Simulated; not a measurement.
BAs (zinc blende): measured values beside static-lattice DFT from the program (plane waves, PAW), each functional on its own relaxed cell.

Basis and source of the measured values:
- a, V: room temperature; as given in M J Lucero, T M Henderson, G E Scuseria, Journal of Physics Condensed Matter (2012), arXiv:1111.4515
- B₀: temperature not stated; as given in PMC11618452 (zinc blende boron arsenide), quoting Tian et al.
- gap: indirect, absorption edge; room temperature; sources disagree; as given in Joon Sang Kang, Man Li, Huan Wu et al., Applied Physics Letters (2019), arXiv:1911.11281
- C11, C12: room temperature; as given in Joon Sang Kang, Man Li, Huan Wu et al., Applied Physics Letters (2019), arXiv:1911.11281
- C44: room temperature; sources disagree; as given in Joon Sang Kang, Man Li, Huan Wu et al., Applied Physics Letters (2019), arXiv:1911.11281

```json
[
 {"quantity": "a (Å)", "measured": "…", "LDA": "4.732", "PBE": "4.809", "r²SCAN": "4.784"},
 {"quantity": "V (Å³/atom)", "measured": "…", "LDA": "13.25", "PBE": "13.90", "r²SCAN": "13.69"},
 {"quantity": "B₀ (GPa)", "measured": "…", "LDA": "147", "PBE": "131", "r²SCAN": "141"},
 {"quantity": "gap (eV)", "measured": "…", "LDA": "1.10", "PBE": "1.20", "r²SCAN": "1.37"},
 {"quantity": "C11 (GPa)", "measured": "…", "LDA": "290", "PBE": "267", "r²SCAN": "289"},
 {"quantity": "C12 (GPa)", "measured": "…", "LDA": "75.8", "PBE": "63.7", "r²SCAN": "66.6"},
 {"quantity": "C44 (GPa)", "measured": "…", "LDA": "156", "PBE": "145", "r²SCAN": "157"}
]
```

Task: Fill in the missing entries.

Result: 
- a (Å), measured: 4.777
- V (Å³/atom), measured: 13.63
- B₀ (GPa), measured: 142
- gap (eV), measured: 1.82
- C11 (GPa), measured: 285
- C12 (GPa), measured: 79.5
- C44 (GPa), measured: 149

Where the basis is not the static lattice, differences also hold thermal and zero-point effects, which the calculations leave out.

All cells were relaxed under the symmetry of their starts (and spin orders); stability against distortions was not tested throughout. Scalar-relativistic: spin–orbit coupling is off unless named, which matters more the heavier the elements.

Potentials: the later of the program's two PAW sets.

The program is a plane-wave DFT code.
